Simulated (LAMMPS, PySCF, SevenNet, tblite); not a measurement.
**How well does each level of theory give the bulk modulus of rock-salt NaF?**

Reference value: 53.1 GPa (measured, 0 K value with the zero-point phonon effect removed; as tabulated in Mejia-Rodriguez and Trickey (2018), arXiv:1807.09216).

```json
[
 {"level (code)": "ionic model catlow1977 (shell model, LAMMPS)", "value (GPa)": "60.0", "cell (Å³/atom)": "11.91"},
 {"level (code)": "ionic model joung2008 (rigid ions, set for SPC/E water, LAMMPS)", "value (GPa)": "77.6", "cell (Å³/atom)": "14.33"},
 {"level (code)": "GFN1-xTB (tblite)", "value (GPa)": "17.2", "cell (Å³/atom)": "12.86"},
 {"level (code)": "SevenNet-0 (SevenNet)", "value (GPa)": "[?]", "cell (Å³/atom)": "12.93"},
 {"level (code)": "SevenNet-l3i5 (SevenNet)", "value (GPa)": "43.1", "cell (Å³/atom)": "12.96"},
 {"level (code)": "PBE (PySCF)", "value (GPa)": "[?]", "cell (Å³/atom)": "13.15"},
 {"level (code)": "Hartree–Fock (PySCF)", "value (GPa)": "52.7 ± 2", "cell (Å³/atom)": "12.24"}
]
```

Q: Fill in the missing entries.

A: 
- SevenNet-0 (SevenNet), value (GPa): 47.5
- PBE (PySCF), value (GPa): 44.0 ± 1

Errors against the reference: ionic model catlow1977 +13.0 %, ionic model joung2008 +46 %, GFN1-xTB -68 %, SevenNet-0 -10.5 %, SevenNet-l3i5 -18.8 %, PBE -17.1 %, Hartree–Fock -0.8 %.

Leaving aside ionic model catlow1977, ionic model joung2008, which can be fitted to such values or carry a doubt: Closest of these to the reference: Hartree–Fock (-0.8 %). GFN1-xTB (-68 %) lies farthest from it. Of these only Hartree–Fock lands within 10 %.

A ± on a computed value is a rough bar: the spread of its extrapolation, a floor set from checks against published values, or a statistical error. GFN1-xTB: the method was fitted mainly to molecules. GFN1-xTB: the run uses a supercell at the zone centre in place of a k mesh. Each level is taken at its own relaxed cell.

Empirical potentials (ionic model catlow1977, ionic model joung2008) are fitted to chosen data, which need not cover the solid at hand: agreement can be built in, and what lay outside the fit can be far off. Machine-learned potentials (SevenNet-0, SevenNet-l3i5) are trained on DFT data, which may include these solids.

Differences are worked out from the printed values.
